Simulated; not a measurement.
YB$_{2}$, first-principles data

YB2:
```
YB2
1.0
    3.27438     0.00000     0.00000
   -1.63719     2.83570     0.00000
    0.00000     0.00000     3.82108
Y B
1 2
Direct
  0.00000   0.00000   0.00000
  0.33333   0.66667   0.50000
  0.66667   0.33333   0.50000
```

Space group P6/mmm (No. 191); conventional cell a = b = 3.274 Å, c = 3.821 Å, α = β = 90.00°, γ = 120.00°.

Method: the unnamed program at the PBEsol level (PAW). Geometry: relaxed at this level of theory. Other levels are named where they apply.

**Cell and energy**

- Volume per atom: 11.83 Å³
- Density: 5.17 g/cm³
- Formation energy from the elements (no fitted shifts): -628 meV/atom

**Electronic structure**

- Electronic character = metallic (no gap)
- Density of states at the Fermi level = 0.33 states/eV per atom (mean over ±0.08 eV)
- Gap with spin–orbit coupling = none (metallic)

**Mechanics**

- Bulk modulus (Birch–Murnaghan fit): 172 GPa
- Pressure derivative B′: 3.8
- Elastic constants (relaxed ions, GPa): C11 = 378, C12 = 50.1, C13 = 85.4, C33 = 351, C44 = 171
- Mechanical stability: stable (all eigenvalues of C positive)
- Hill bulk and shear moduli: 172 and 160 GPa
- Young's modulus: 366 GPa
- Poisson's ratio: 0.15
- Debye temperature from the elastic constants: 797 K

**Charges**

Bader charges: Y +1.52, B -0.76 e

Measured values beside these (the calculation is for a static lattice, so differences also hold thermal and zero-point effects unless the basis says static lattice):

```tsv
quantity	measured	PBEsol	basis and source
ΔH_f (eV/atom)	-0.37	-0.63	room temperature; 298 K; as given in Amanda Wang, Ryan Kingsbury, Matthew McDermott et al., Scientific Reports (2021), doi:10.1038/s41598-021-94550-5
```

The workflow started from an entry of the Crystallography Open Database (COD). Its standing as an ambient phase is unchecked. The PBEsol relaxation kept the symmetry of its start; whether a distortion lowers the energy is not shown. No spin polarisation was allowed. As this level gives no gap, shear constants depend on the k-mesh and smearing (Fermi–Dirac, 0.1 eV here). On the denser mesh and wider smearing of the elastic run this cell carries a stress of 0.5 GPa. The references are the lowest solids computed at this level, not always the standard phases. Scalar-relativistic: spin–orbit coupling is off unless named, which matters more the heavier the elements.

Potentials: the later of the program's two PAW sets.
